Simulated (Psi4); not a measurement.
# CO (carbon monoxide): TPSSh/aug-cc-pVTZ

Aim: the vertical ionisation energy of CO (carbon monoxide) at TPSSh/aug-cc-pVTZ, from 2 runs. 

The results are computed with Psi4 1.11.

2 further runs of the same task are left out: 1 that didn't finish, 1 set aside as unsound or not needed.

**Experimental background.**

From NIST CCCBDB, for the gas: vertical ionisation energy 14.01 eV; dipole moment 0.11 D.

How close the calculation comes is told below.

## 1. Starting point

CO: 2 atoms, total charge 0, spin state singlet. SMILES: `[C-]#[O+]`. The shape is that of a PBE0-D4/def2-TZVP optimisation.

Bond lengths: C1–O2 1.123 Å.

## 2. Energy and forces at TPSSh/aug-cc-pVTZ

Input file calc.in:

```
memory 1600 mb

molecule m {
  0 1
  C      0.479900    -0.155100     0.247200
  O     -0.479900     0.155100    -0.247200
  units angstrom
  symmetry c1
}

set {
  basis aug-cc-pVTZ
  puream true
  e_convergence 1e-09
  d_convergence 1e-08
  scf_type pk
  dft_radial_points 99
  dft_spherical_points 590
}

e_tot, wfn = gradient("tpssh", return_wfn=True)
oeprop(wfn, "DIPOLE", "LOWDIN_CHARGES", "QUADRUPOLE", title="TPSSH")
```

Command:

```bash
$ psi4 -n 1 calc.in calc.out
```

calc.out:

```text
[...]
  Running in c1 symmetry.
[...]
  Nuclear repulsion =   22.611783293223233
[...]
  Multiplicity = 1
[...]
  Nalpha       = 7
  Nbeta        = 7
[...]
    Number of basis functions: 92
[...]
   @RKS iter   1:  -113.28296365946659   -4.30047e-01   5.08416e-03 DIIS/ADIIS
[...]
   @RKS iter   9:  -113.35567193857017   -3.65219e-12   1.61545e-09 DIIS
[...]
    Orbital Energies [Eh]
    ---------------------
    Doubly Occupied:
       1A    -19.162328     2A    -10.227939     3A     -1.146047
       4A     -0.559169     5A     -0.462385     6A     -0.462385
       7A     -0.364315
[...]
  @RKS Final Energy:  -113.35567193857017
   => Energetics <=
    Nuclear Repulsion Energy =             22.6117832932232332
    One-Electron Energy =                -198.5531671671400034
    Two-Electron Energy =                  75.1568047738761038
    DFT Exchange-Correlation Energy =     -12.5710928385295020
    Empirical Dispersion Energy =           0.0000000000000000
    VV10 Nonlocal Energy =                  0.0000000000000000
    Total Energy =                       -113.3556719385701683
[...]
  -Total Gradient:
     Atom            X                  Y                   Z
    ------   -----------------  -----------------  -----------------
       1       -0.000000000000     0.000000000000    -0.016519291305
       2       -0.000000000000     0.000000000000     0.016519576845
[...]
 Multipole Moments:
 ------------------------------------------------------------------------------------
     Multipole            Electronic (a.u.)      Nuclear  (a.u.)        Total (a.u.)
 ------------------------------------------------------------------------------------
 L = 1.  Multiply by 2.5417464519 to convert [e a0] to [Debye]
 Dipole X            :          0.0000000            0.0000000            0.0000000
 Dipole Y            :          0.0000000            0.0000000            0.0000000
 Dipole Z            :         -0.0617828           -0.0023137           -0.0640964
 Magnitude           :                                                    0.0640964
 L = 2.  Multiply by 1.3450342976 to convert [e a0^2] to [Debye ang]
 Quadrupole XX       :         -7.5942245            0.0000000           -7.5942245
 Quadrupole XY       :          0.0000000            0.0000000            0.0000000
[...]
```

It took 12 s on 1 thread of Intel Xeon 6975P-C (Granite Rapids), shared host; peak memory 0.74 GiB.

## 3. The doublet cation: a single-point energy at UTPSSh/aug-cc-pVTZ

Input file input.inp:

```
memory 1.6 GB

molecule geom {
  1 2
  C      0.479900    -0.155100     0.247200
  O     -0.479900     0.155100    -0.247200
  symmetry c1
}

set {
  basis                aug-cc-pVTZ
  reference            uks
  puream               true
  e_convergence        1e-09
  d_convergence        1e-08
  scf_type             pk
  dft_radial_points    99
  dft_spherical_points 590
  maxiter              100
}

e, wfn = energy('tpssh', return_wfn=True)
oeprop(wfn, 'QUADRUPOLE', 'MULLIKEN_CHARGES', 'MAYER_INDICES', title='TPSSH')
print_variables()
```

Command:

```bash
$ psi4 -i input.inp -o input.out -n 1
```

input.out:

```text
[...]
  Running in c1 symmetry.
[...]
  Nuclear repulsion =   22.611783293223233
[...]
  Multiplicity = 2
[...]
  Nalpha       = 7
  Nbeta        = 6
[...]
    Number of basis functions: 92
[...]
   @UKS iter   1:  -112.75261488166166    1.00302e-01   5.38066e-03 ADIIS/DIIS
[...]
   @UKS iter  11:  -112.84398253919379   -2.10036e-11   3.75288e-09 DIIS
[...]
   @S^2 Observed:                7.709694176E-01
[...]
    Orbital Energies [Eh]
    ---------------------
    Alpha Occupied:
       1A    -19.575570     2A    -10.730106     3A     -1.538550
       4A     -0.950641     5A     -0.841815     6A     -0.839372
       7A     -0.839372
    Alpha Virtual:
       8A     -0.450511     9A     -0.450511    10A     -0.179359
      11A     -0.141789    12A     -0.124555    13A     -0.124555
      14A     -0.059904    15A     -0.027454    16A     -0.027454
      17A     -0.026766    18A     -0.026766    19A      0.003499
      20A      0.067986    21A      0.075916    22A      0.075916
      23A      0.154529    24A      0.154529    25A      0.160511
[...]
  @UKS Final Energy:  -112.84398253919379
   => Energetics <=
    Nuclear Repulsion Energy =             22.6117832932232332
    One-Electron Energy =                -192.8079302324410946
    Two-Electron Energy =                  69.6032366741278850
    DFT Exchange-Correlation Energy =     -12.2510722741038087
    Empirical Dispersion Energy =           0.0000000000000000
    VV10 Nonlocal Energy =                  0.0000000000000000
    Total Energy =                       -112.8439825391937887
[...]
 Multipole Moments:
 ------------------------------------------------------------------------------------
     Multipole            Electronic (a.u.)      Nuclear  (a.u.)        Total (a.u.)
 ------------------------------------------------------------------------------------
 L = 1.  Multiply by 2.5417464519 to convert [e a0] to [Debye]
 Dipole X            :          0.0000000            0.0000000            0.0000000
 Dipole Y            :         -0.0000000            0.0000000           -0.0000000
 Dipole Z            :          1.0493712           -0.0023137            1.0470575
 Magnitude           :                                                    1.0470575
 L = 2.  Multiply by 1.3450342976 to convert [e a0^2] to [Debye ang]
 Quadrupole XX       :         -5.8957553            0.0000000           -5.8957553
 Quadrupole XY       :          0.0000000            0.0000000            0.0000000
[...]
  Mulliken Charges: (a.u.)
   Center  Symbol    Alpha    Beta     Spin     Total
       1     C     3.13364  2.11087  1.02278  0.75549
       2     O     3.86636  3.88913 -0.02278  0.24451
   Total alpha =  7.00000, Total beta =  6.00000, Total charge =  1.00000
  Mayer Bond Indices:
  Total Bond Index:
  Irrep: 1 Size: 2 x 2
                 1                   2
[...]
```

Run time: 14 s. Hardware: 1 thread of Intel Xeon 6975P-C (Granite Rapids), shared host; peak memory 0.74 GiB.

## 4. Results

Level: TPSSh/aug-cc-pVTZ.

| quantity | value |
| --- | --- |
| singlet CO: total energy | -113.35567 Eh |
| singlet CO: dipole moment | 0.16 D |
| singlet CO: HOMO energy | -9.91 eV |
| singlet CO: LUMO energy | -1.29 eV |
| singlet CO: HOMO–LUMO gap | 8.62 eV |
| singlet CO: largest force on an atom | 0.849 eV/Å |
| doublet cation: total energy | -112.84398 Eh |
| doublet cation: HOMO energy (highest over α and β) | -22.72 eV |
| doublet cation: LUMO energy (lowest over α and β) | -17.86 eV |
| doublet cation: ⟨S²⟩ | 0.771 |
| vertical ionisation energy (to the doublet cation) | 13.924 eV |

In words: The vertical ionisation energy comes to 13.92 eV (321 kcal/mol). The largest force (singlet CO) is 0.85 eV/Å: the shape isn't a stationary point for this species at this level. −ε(HOMO) before ionisation, 9.91 eV, is 4.01 eV below this ionisation energy. The measured vertical value is 14.01 eV (NIST CCCBDB): this level is 0.09 eV (0.6 %) too low. At TPSSh/aug-cc-pVTZ: Experiment gives 0.11 D for the dipole moment (NIST CCCBDB), so the computed value is 0.05 D (48 %) too high.
